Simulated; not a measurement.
**PF₅: a spread of methods and bases**

Aim: run PF₅ under a spread of inputs, and see what each costs and gives.

Program: an electronic-structure code, Gaussian basis. Level of theory: the settings change from run to run. These are calculated values, not measurements.

## Step 1: The molecule

The geometry comes from an earlier relaxation with PBE0-D4 in a triple-zeta def2 set; it is a stationary point.

SMILES `FP(F)(F)(F)F`, 6 atoms, charge 0, spin multiplicity 1.

Atoms are counted from 1 here; the program's logs count them from 0.

Bond lengths: F1–P2 1.542 Å, P2–F3 1.542 Å, P2–F4 1.579 Å, P2–F5 1.542 Å, P2–F6 1.579 Å. Angles: F1–P2–F3 120.0°, F1–P2–F4 90.0°, F1–P2–F5 120.0°, F1–P2–F6 90.0°, F3–P2–F4 90.0°, F3–P2–F5 120.0°, F3–P2–F6 90.0°, F4–P2–F5 90.0°, F4–P2–F6 180.0°, F5–P2–F6 90.0°.

## Step 2: B2PLYP/aug-pcseg-2

Set apart from the defaults: charge +1, multiplicity 2, coordinates scaled by 0.92, a point charge of 2.00 e beside it, the search for lower states set to full.

in.yaml

```yaml
crystal:
  periodic: [false, false, false]
  atoms:
    - {symbol: F, position_ang: [-0.027346, -1.093516, 0.903214]}
    - {symbol: P, position_ang: [0.000004, 0.000003, -0.000001]}
    - {symbol: F, position_ang: [-1.208778, 0.488762, -0.558829]}
    - {symbol: F, position_ang: [0.141401, -0.922815, -1.112958]}
    - {symbol: F, position_ang: [1.236118, 0.604766, -0.344392]}
    - {symbol: F, position_ang: [-0.141399, 0.922809, 1.112966]}
basis:
  gaussian: {orbitals: aug-pcseg-2, point_charges: [{charge: 2.00, position_ang: [5.705, 0.274, -0.233]}]}
total_charge: 1
magnetization: {spin_polarized: true, initial_magnetization: 1}
hamiltonian: {xc: {name: B2PLYP}}
scf: {lower_state_search: full}
output: {forces: true}
```

Run with:

```bash
$ dft run in.yaml --threads 4 --pin off --events-out ev --progress --plain --max-ram 10444MiB
```

Log, cut to the lines that bear on the results:

```text
Functional definition: B2PLYP
  name "B2PLYP"
  cite "Grimme, J. Chem. Phys. 124, 034108 (2006) doi:10.1063/1.2148954"
  cite "Becke, Phys. Rev. A 38, 3098 (1988) doi:10.1103/PhysRevA.38.3098"
  cite "Lee, Yang & Parr, Phys. Rev. B 37, 785 (1988) doi:10.1103/PhysRevB.37.785"
[...]
1892 factors; integrals over basis functions are off by at most 6.3e-4 eV
[...]
mean field -22839.58470718 eV, -839.3392567622 hartree, gradient 5.8e-6 eV, S^2 0.761769; 10 other end points of the search recorded, 0 dependent functions left out
10 core orbitals not correlated: weight in the atoms' cores, before any rotation towards them, 1.000 or more for the frozen orbitals, at most 0.000 for the correlated occupied ones
reference -22839.58485872 eV, -839.3392623314 hartree; 20, 19 occupied and 250, 251 virtual orbitals, 1892 factors
second order -44.01287211 eV of doubles, -0.00000000 eV of singles
[...]
Total energy: -22851.46833419 eV, -839.7759720001 hartree
Atom 0 at    -0.027346    -1.093516     0.903214 Å, force     0.561222    -6.164733     5.033129 eV/Å
Atom 1 at     0.000004     0.000003    -0.000001 Å, force    -0.900909     2.348608     0.060867 eV/Å
Atom 2 at    -1.208778     0.488762    -0.558829 Å, force    -5.747352     2.418825    -3.499517 eV/Å
Atom 3 at     0.141401    -0.922815    -1.112958 Å, force    -0.360921    -6.437982    -6.659844 eV/Å
Atom 4 at     1.236118     0.604766    -0.344392 Å, force     7.429627     3.158993    -1.975583 eV/Å
Atom 5 at    -0.141399     0.922809     1.112966 Å, force    -1.725142     4.601526     7.082809 eV/Å
Dipole moment:    -0.294929    -0.172633     0.026368 e Å
```

It took 2.2 min on 4 threads of Arm Neoverse V1, shared host; peak memory 1.7 GiB.

Largest force 9.270 eV/Å, ⟨S²⟩ 0.762.

## Step 3: BLYP/def2-mTZVPP

Options: coordinates scaled by 1.12, a point charge of 1.00 e beside it, D3(BJ) dispersion.

in.yaml

```yaml
crystal:
  periodic: [false, false, false]
  atoms:
    - {symbol: F, position_ang: [-0.033290, -1.331237, 1.099565]}
    - {symbol: P, position_ang: [0.000005, 0.000004, -0.000001]}
    - {symbol: F, position_ang: [-1.471556, 0.595014, -0.680314]}
    - {symbol: F, position_ang: [0.172141, -1.123427, -1.354906]}
    - {symbol: F, position_ang: [1.504840, 0.736237, -0.419260]}
    - {symbol: F, position_ang: [-0.172138, 1.123420, 1.354915]}
basis:
  gaussian: {orbitals: def2-mTZVPP, point_charges: [{charge: 1.00, position_ang: [6.145, 0.867, 0.160]}]}
hamiltonian: {xc: {name: BLYP}, dispersion: d3bj}
output: {forces: true}
```

The command is unchanged.

Log, cut to the lines that bear on the results:

```text
Functional definition: BLYP
  name "BLYP"
  cite "Becke, Phys. Rev. A 38, 3098 (1988) doi:10.1103/PhysRevA.38.3098"
  cite "Lee, Yang & Parr, Phys. Rev. B 37, 785 (1988) doi:10.1103/PhysRevB.37.785"
[...]
1007 factors; their error is unknown
[...]
mean field -22880.67435163 eV, -840.8492733444 hartree, gradient 6.8e-5 eV, S^2 0.000000; 0 other end points of the search recorded, 0 dependent functions left out
[...]
reference -22880.67456282 eV, -840.8492811054 hartree; 30, 30 occupied and 117, 117 virtual orbitals, 1007 factors
Total energy: -22880.87636855 eV, -840.8566973291 hartree
Atom 0 at    -0.033290    -1.331237     1.099565 Å, force     0.160058     2.584540    -2.120603 eV/Å
Atom 1 at     0.000005     0.000004    -0.000001 Å, force    -0.886813    -0.211020     0.047860 eV/Å
Atom 2 at    -1.471556     0.595014    -0.680314 Å, force     2.979533    -1.157324     1.340021 eV/Å
Atom 3 at     0.172141    -1.123427    -1.354906 Å, force    -0.188375     2.105894     2.495823 eV/Å
Atom 4 at     1.504840     0.736237    -0.419260 Å, force    -2.498211    -1.283220     0.749313 eV/Å
Atom 5 at    -0.172138     1.123420     1.354915 Å, force     0.448410    -2.042631    -2.507418 eV/Å
Dipole moment:    -0.131503    -0.025369     0.002243 e Å
```

Wall time 1.2 s (4 threads of Arm Neoverse V1, shared host).

Largest force 3.466 eV/Å, dipole 0.64 D.

## Step 4: rPW86-PBE/def2-TZVP

Options: atoms shaken by 0.03 Å, D3(BJ) with three-body dispersion.

in.yaml

```yaml
crystal:
  periodic: [false, false, false]
  atoms:
    - {symbol: F, position_ang: [-0.054323, -1.249216, 1.018339]}
    - {symbol: P, position_ang: [0.058392, -0.017686, -0.041742]}
    - {symbol: F, position_ang: [-1.271196, 0.554152, -0.586223]}
    - {symbol: F, position_ang: [0.163552, -1.006609, -1.207753]}
    - {symbol: F, position_ang: [1.351006, 0.649331, -0.383857]}
    - {symbol: F, position_ang: [-0.154400, 0.980411, 1.189595]}
basis:
  gaussian: {orbitals: def2-TZVP}
hamiltonian: {xc: {name: rPW86-PBE}, dispersion: d3bjatm}
```

Launched as before.

Log:

```text
Functional definition: rPW86-PBE
  name "rPW86-PBE"
  cite "Murray, Lee & Langreth, J. Chem. Theory Comput. 5, 2754 (2009) doi:10.1021/ct900365q"
  cite "Perdew, Burke & Ernzerhof, Phys. Rev. Lett. 77, 3865 (1996) doi:10.1103/PhysRevLett.77.3865"
  parent pbe
  exchange = rpw86_x
  correlation = pbe_c
1050 factors; their error is unknown
mean field evaluation 1: about -22906.8935 eV, gradient 7.4e1 eV
mean field evaluation 2: about -22889.6162 eV, gradient 1.4e2 eV
mean field evaluation 4: about -22913.6215 eV, gradient 4.9e0 eV
mean field evaluation 8: about -22913.6532 eV, gradient 2.7e-1 eV
mean field evaluation 16: about -22913.6445 eV, gradient 6.5e-4 eV
mean field -22913.64451594 eV, -842.0609045349 hartree, gradient 2.8e-5 eV, S^2 0.000000; 0 other end points of the search recorded, 0 dependent functions left out
reference -22913.64457830 eV, -842.0609068264 hartree; 30, 30 occupied and 162, 162 virtual orbitals, 1050 factors
Total energy: -22913.74116367 eV, -842.0644562733 hartree
```

It took 2.9 s on 4 threads of Arm Neoverse V1, shared host.

## Step 5: CAM-B3LYP/def2-TZVPD

This run has D4 dispersion.

in.yaml

```yaml
crystal:
  periodic: [false, false, false]
  atoms:
    - {symbol: F, position_ang: [-0.029724, -1.188604, 0.981755]}
    - {symbol: P, position_ang: [0.000004, 0.000004, -0.000001]}
    - {symbol: F, position_ang: [-1.313889, 0.531263, -0.607423]}
    - {symbol: F, position_ang: [0.153697, -1.003060, -1.209737]}
    - {symbol: F, position_ang: [1.343607, 0.657354, -0.374339]}
    - {symbol: F, position_ang: [-0.153695, 1.003053, 1.209746]}
basis:
  gaussian: {orbitals: def2-TZVPD}
hamiltonian: {xc: {name: CAM-B3LYP}, dispersion: d4}
output: {forces: true}
```

Same command.

Log, cut to the lines that bear on the results:

```text
Functional definition: CAM-B3LYP
  name "CAM-B3LYP"
  cite "Yanai, Tew & Handy, Chem. Phys. Lett. 393, 51 (2004) doi:10.1016/j.cplett.2004.06.011"
  cite "Iikura, Tsuneda, Yanai & Hirao, J. Chem. Phys. 115, 3540 (2001) doi:10.1063/1.1383587"
  cite "Becke, Phys. Rev. A 38, 3098 (1988) doi:10.1103/PhysRevA.38.3098"
  cite "Lee, Yang & Parr, Phys. Rev. B 37, 785 (1988) doi:10.1103/PhysRevB.37.785"
  cite "Vosko, Wilk & Nusair, Can. J. Phys. 58, 1200 (1980) doi:10.1139/p80-159"
[...]
  # Exact exchange under (alpha + beta erf(omega r))/r, Becke's under what is left of 1/r.
[...]
1263 factors; their error is unknown
330 factors; integrals over basis functions are off by at most 2.2e-5 eV
[...]
mean field -22881.81895707 eV, -840.8913368182 hartree, gradient 1.8e-5 eV, S^2 0.000000; 0 other end points of the search recorded, 0 dependent functions left out
[...]
reference -22881.81909020 eV, -840.8913417108 hartree; 30, 30 occupied and 213, 213 virtual orbitals, 1263 factors
Total energy: -22881.91493082 eV, -840.8948637887 hartree
Atom 0 at    -0.029724    -1.188604     0.981755 Å, force     0.000176     0.005238    -0.004321 eV/Å
Atom 1 at     0.000004     0.000004    -0.000001 Å, force    -0.000190    -0.000266     0.000196 eV/Å
Atom 2 at    -1.313889     0.531263    -0.607423 Å, force     0.005798    -0.002298     0.002642 eV/Å
Atom 3 at     0.153697    -1.003060    -1.209737 Å, force     0.004142    -0.026620    -0.032300 eV/Å
Atom 4 at     1.343607     0.657354    -0.374339 Å, force    -0.005880    -0.002872     0.001634 eV/Å
Atom 5 at    -0.153695     1.003053     1.209746 Å, force    -0.004046     0.026818     0.032148 eV/Å
Dipole moment:     0.000009     0.000006    -0.000003 e Å
```

Wall time 5.5 s (4 threads of Arm Neoverse V1, shared host); peak memory 0.83 GiB.

Largest force 0.042 eV/Å, dipole 0.00 D.

## Step 6: B2PLYP/STO-3G

Options: a grid of angular degree 23.

Edit in.yaml of step 5 so:

```diff
@@ -10,4 +10,3 @@
 basis:
-  gaussian: {orbitals: def2-TZVPD}
-hamiltonian: {xc: {name: CAM-B3LYP}, dispersion: d4}
-output: {forces: true}
+  gaussian: {orbitals: STO-3G, final_grid: {core_spheres: 8, valence_spheres: 7, degree: 23}}
+hamiltonian: {xc: {name: B2PLYP}}
```

Same command.

Log, cut to the lines that bear on the results:

```text
Functional definition: B2PLYP
  name "B2PLYP"
  cite "Grimme, J. Chem. Phys. 124, 034108 (2006) doi:10.1063/1.2148954"
  cite "Becke, Phys. Rev. A 38, 3098 (1988) doi:10.1103/PhysRevA.38.3098"
  cite "Lee, Yang & Parr, Phys. Rev. B 37, 785 (1988) doi:10.1103/PhysRevB.37.785"
[...]
470 factors; integrals over basis functions are off by at most 2.7e-5 eV
[...]
mean field -22546.77717101 eV, -828.5787782800 hartree, gradient 7.4e-6 eV, S^2 0.000000; 0 other end points of the search recorded, 0 dependent functions left out
10 core orbitals not correlated: weight in the atoms' cores, before any rotation towards them, 1.000 or more for the frozen orbitals, at most 0.000 for the correlated occupied ones
reference -22546.77721860 eV, -828.5787800292 hartree; 20, 20 occupied and 4, 4 virtual orbitals, 470 factors
second order -4.25418428 eV of doubles, -0.00000000 eV of singles
Total energy: -22547.92584836 eV, -828.6209913941 hartree
```

It took 0.3 s on 4 threads of Arm Neoverse V1, shared host.

## Step 7: CAM-B3LYP/cc-pVDZ

Edit in.yaml of step 6 so:

```diff
@@ -10,3 +10,4 @@
 basis:
-  gaussian: {orbitals: STO-3G, final_grid: {core_spheres: 8, valence_spheres: 7, degree: 23}}
-hamiltonian: {xc: {name: B2PLYP}}
+  gaussian: {orbitals: cc-pVDZ}
+hamiltonian: {xc: {name: CAM-B3LYP}}
+output: {forces: true}
```

The command is unchanged.

Log, cut to the lines that bear on the results:

```text
Functional definition: CAM-B3LYP
  name "CAM-B3LYP"
  cite "Yanai, Tew & Handy, Chem. Phys. Lett. 393, 51 (2004) doi:10.1016/j.cplett.2004.06.011"
  cite "Iikura, Tsuneda, Yanai & Hirao, J. Chem. Phys. 115, 3540 (2001) doi:10.1063/1.1383587"
  cite "Becke, Phys. Rev. A 38, 3098 (1988) doi:10.1103/PhysRevA.38.3098"
  cite "Lee, Yang & Parr, Phys. Rev. B 37, 785 (1988) doi:10.1103/PhysRevB.37.785"
  cite "Vosko, Wilk & Nusair, Can. J. Phys. 58, 1200 (1980) doi:10.1139/p80-159"
[...]
  # Exact exchange under (alpha + beta erf(omega r))/r, Becke's under what is left of 1/r.
[...]
845 factors; integrals over basis functions are off by at most 4.3e-4 eV
213 factors; integrals over basis functions are off by at most 1.3e-6 eV
[...]
mean field -22873.36282227 eV, -840.5805795964 hartree, gradient 1.5e-5 eV, S^2 0.000000; 0 other end points of the search recorded, 0 dependent functions left out
[...]
reference -22873.36288787 eV, -840.5805820069 hartree; 30, 30 occupied and 58, 58 virtual orbitals, 845 factors
Total energy: -22873.36288787 eV, -840.5805820069 hartree
Atom 0 at    -0.029724    -1.188604     0.981755 Å, force    -0.038114    -1.525558     1.260073 eV/Å
Atom 1 at     0.000004     0.000004    -0.000001 Å, force    -0.000171    -0.000152     0.000105 eV/Å
Atom 2 at    -1.313889     0.531263    -0.607423 Å, force    -1.686335     0.681871    -0.779620 eV/Å
Atom 3 at     0.153697    -1.003060    -1.209737 Å, force     0.158355    -1.033093    -1.246106 eV/Å
Atom 4 at     1.343607     0.657354    -0.374339 Å, force     1.724529     0.843697    -0.480452 eV/Å
Atom 5 at    -0.153695     1.003053     1.209746 Å, force    -0.158264     1.033235     1.246000 eV/Å
Dipole moment:     0.000010     0.000007    -0.000004 e Å
```

It took 1.2 s on 4 threads of Arm Neoverse V1, shared host.

Largest force 1.979 eV/Å, dipole 0.00 D.

## Step 8: wB97X-V/6-31G*

Options: density fitting with def2-universal-jkfit, a point charge of 2.00 e beside it.

Edit in.yaml of step 7 so:

```diff
@@ -10,4 +10,4 @@
 basis:
-  gaussian: {orbitals: cc-pVDZ}
-hamiltonian: {xc: {name: CAM-B3LYP}}
+  gaussian: {orbitals: "6-31G*", fitting: {mean_field: def2-universal-jkfit}, point_charges: [{charge: 2.00, position_ang: [4.574, 0.738, -0.733]}]}
+hamiltonian: {xc: {name: wB97X-V}}
 output: {forces: true}
```

The command is unchanged.

Log, cut to the lines that bear on the results:

```text
Functional definition: wB97X-V
  name "wB97X-V"
  cite "Mardirossian & Head-Gordon, Phys. Chem. Chem. Phys. 16, 9904 (2014) doi:10.1039/C3CP54374A"
  cite "Becke, J. Chem. Phys. 107, 8554 (1997) doi:10.1063/1.475007"
  cite "Vydrov & Van Voorhis, J. Chem. Phys. 133, 244103 (2010) doi:10.1063/1.3521275"
[...]
      + integral(e_c_pw_opposite_spin*poly(b97_u_opposite, cos0, cos1)) + vv10(b, c)
513 factors; integrals over basis functions are off by at most 3.6e-2 eV
513 factors; integrals over basis functions are off by at most 3.1e-7 eV
[...]
mean field -22870.00523396 eV, -840.4571905017 hartree, gradient 8.2e-5 eV, S^2 0.000000; 0 other end points of the search recorded, 0 dependent functions left out
[...]
reference -22870.00523286 eV, -840.4571904615 hartree; 30, 30 occupied and 64, 64 virtual orbitals, 513 factors
Total energy: -22870.00523286 eV, -840.4571904615 hartree
Atom 0 at    -0.029724    -1.188604     0.981755 Å, force     0.361380    -0.597111     0.468458 eV/Å
Atom 1 at     0.000004     0.000004    -0.000001 Å, force    -3.735033    -0.937320     0.836460 eV/Å
Atom 2 at    -1.313889     0.531263    -0.607423 Å, force    -0.286929     0.302742    -0.355323 eV/Å
Atom 3 at     0.153697    -1.003060    -1.209737 Å, force     0.626150    -0.161358    -0.485616 eV/Å
Atom 4 at     1.343607     0.657354    -0.374339 Å, force     2.785499     1.007348    -0.636314 eV/Å
Atom 5 at    -0.153695     1.003053     1.209746 Å, force     0.491937     0.376026     0.171222 eV/Å
Dipole moment:    -0.271498    -0.056043     0.049741 e Å
```

Wall time 3 s (4 threads of Arm Neoverse V1, shared host).

Largest force 3.941 eV/Å, dipole 1.35 D.

## Step 9: B97M-V/aug-pcseg-2

Options: relativity set to scalar, the search for lower states set to full.

Edit in.yaml of step 8 so:

```diff
@@ -10,4 +10,5 @@
 basis:
-  gaussian: {orbitals: "6-31G*", fitting: {mean_field: def2-universal-jkfit}, point_charges: [{charge: 2.00, position_ang: [4.574, 0.738, -0.733]}]}
-hamiltonian: {xc: {name: wB97X-V}}
+  gaussian: {orbitals: aug-pcseg-2}
+hamiltonian: {xc: {name: B97M-V}, pseudopotentials: {relativity: scalar}}
+scf: {lower_state_search: full}
 output: {forces: true}
```

The command is unchanged.

Log, cut to the lines that bear on the results:

```text
Functional definition: B97M-V
  name "B97M-V"
  cite "Mardirossian & Head-Gordon, J. Chem. Phys. 142, 074111 (2015) doi:10.1063/1.4907719"
  cite "Becke, J. Chem. Phys. 107, 8554 (1997) doi:10.1063/1.475007"
  cite "Vydrov & Van Voorhis, J. Chem. Phys. 133, 244103 (2010) doi:10.1063/1.3521275"
  # Of w^i u^j: cxij and so on, Table III.
[...]
  gx(w, u) = cx00 + cx01*u + cx02*u^2 + (cx10 + cx11*u)*w
  gss(w, u) = css00 + css02*u^2 + css10*w + (css32*w^3 + css42*w^4)*u^2
  gos(w, u) = cos00 + cos01*u + cos03*u^3 + cos10*w + cos32*w^3*u^2
[...]
      + integral(e_c_pw_mod_opposite_spin*gos(b97_w_opposite, b97_u_opposite)) + vv10(b, c)
1304 factors; their error is unknown
[...]
mean field -22907.85494612 eV, -841.8481417682 hartree, gradient 2.6e-5 eV, S^2 0.000000; 0 other end points of the search recorded, 0 dependent functions left out
[...]
reference -22907.85505144 eV, -841.8481456385 hartree; 30, 30 occupied and 250, 250 virtual orbitals, 1304 factors
Total energy: -22907.85505144 eV, -841.8481456385 hartree
Relativity: scalar
Atom 0 at    -0.029724    -1.188604     0.981755 Å, force     0.004013     0.158705    -0.131080 eV/Å
Atom 1 at     0.000004     0.000004    -0.000001 Å, force    -0.000179     0.000160    -0.000155 eV/Å
Atom 2 at    -1.313889     0.531263    -0.607423 Å, force     0.175710    -0.070934     0.081138 eV/Å
Atom 3 at     0.153697    -1.003060    -1.209737 Å, force    -0.011216     0.073422     0.088677 eV/Å
Atom 4 at     1.343607     0.657354    -0.374339 Å, force    -0.179632    -0.087813     0.049988 eV/Å
Atom 5 at    -0.153695     1.003053     1.209746 Å, force     0.011303    -0.073541    -0.088568 eV/Å
Dipole moment:     0.000009     0.000009    -0.000006 e Å
```

Wall time 13 s (4 threads of Arm Neoverse V1, shared host); peak memory 0.53 GiB.

Largest force 0.206 eV/Å, dipole 0.00 D.

## Step 10: B2PLYP/def2-TZVPD

Edit in.yaml of step 9 so:

```diff
@@ -10,5 +10,4 @@
 basis:
-  gaussian: {orbitals: aug-pcseg-2}
-hamiltonian: {xc: {name: B97M-V}, pseudopotentials: {relativity: scalar}}
-scf: {lower_state_search: full}
+  gaussian: {orbitals: def2-TZVPD}
+hamiltonian: {xc: {name: B2PLYP}}
 output: {forces: true}
```

Same command.

Log, cut to the lines that bear on the results:

```text
Functional definition: B2PLYP
  name "B2PLYP"
  cite "Grimme, J. Chem. Phys. 124, 034108 (2006) doi:10.1063/1.2148954"
  cite "Becke, Phys. Rev. A 38, 3098 (1988) doi:10.1103/PhysRevA.38.3098"
  cite "Lee, Yang & Parr, Phys. Rev. B 37, 785 (1988) doi:10.1103/PhysRevB.37.785"
[...]
1543 factors; integrals over basis functions are off by at most 1.2e-3 eV
[...]
mean field -22861.88785643 eV, -840.1588823795 hartree, gradient 2.6e-6 eV, S^2 0.000000; 0 other end points of the search recorded, 0 dependent functions left out
10 core orbitals not correlated: weight in the atoms' cores, before any rotation towards them, 1.000 or more for the frozen orbitals, at most 0.000 for the correlated occupied ones
reference -22861.88802043 eV, -840.1588884064 hartree; 20, 20 occupied and 213, 213 virtual orbitals, 1543 factors
second order -45.38997185 eV of doubles, -0.00000000 eV of singles
[...]
Total energy: -22874.14331283 eV, -840.6092620952 hartree
Atom 0 at    -0.029724    -1.188604     0.981755 Å, force    -0.003680    -0.148946     0.123031 eV/Å
Atom 1 at     0.000004     0.000004    -0.000001 Å, force    -0.000189    -0.000268     0.000198 eV/Å
Atom 2 at    -1.313889     0.531263    -0.607423 Å, force    -0.164642     0.066616    -0.076152 eV/Å
Atom 3 at     0.153697    -1.003060    -1.209737 Å, force     0.024186    -0.157430    -0.190066 eV/Å
Atom 4 at     1.343607     0.657354    -0.374339 Å, force     0.168414     0.082399    -0.046925 eV/Å
Atom 5 at    -0.153695     1.003053     1.209746 Å, force    -0.024090     0.157629     0.189914 eV/Å
Dipole moment:     0.000009     0.000006    -0.000003 e Å
```

Wall time 17 s (4 threads of Arm Neoverse V1, shared host); peak memory 0.85 GiB.

Largest force 0.248 eV/Å, dipole 0.00 D.

## Step 11: All runs side by side

```csv
level,charge,multiplicity,geometry,functions,energy (eV),time
B2PLYP/aug-pcseg-2,1,2,"scaled, point charge",280,-22851.468,2.2 min
BLYP/def2-mTZVPP,0,1,"scaled, point charge",147,-22880.876,1.2 s
rPW86-PBE/def2-TZVP,0,1,shaken,192,-22913.741,2.9 s
CAM-B3LYP/def2-TZVPD,0,1,relaxed,243,-22881.915,5.5 s
B2PLYP/STO-3G,0,1,relaxed,34,-22547.926,0.3 s
CAM-B3LYP/cc-pVDZ,0,1,relaxed,88,-22873.363,1.2 s
wB97X-V/6-31G*,0,1,"relaxed, point charge",94,-22870.005,3 s
B97M-V/aug-pcseg-2,0,1,relaxed,280,-22907.855,13 s
B2PLYP/def2-TZVPD,0,1,relaxed,243,-22874.143,17 s
```

## Step 12: Results

```
                                         quantity                        value
                                             runs                            9
                                         quickest         B2PLYP/STO-3G, 0.3 s
                                          slowest  B2PLYP/aug-pcseg-2, 2.2 min
spread of total energies, same state and geometry                     359.9 eV
                  dipole, same state and geometry               0.00 to 0.00 D
```

B2PLYP/aug-pcseg-2 took 442 times as long as B2PLYP/STO-3G. The jobs differ in tasks and options as well as level. Total energies at one charge and spin differ by 360 eV between levels, so only differences within one level mean anything. Some of these runs are scalar-relativistic and others not, which shifts the totals of all-electron atoms past neon by eV; core potentials, where a basis has them, take the core out of the total altogether. At the PBE0-D4/def2-TZVP geometry and in the same state, runs without warnings or point charges leave forces up to 1.98 eV/Å (CAM-B3LYP/cc-pVDZ).
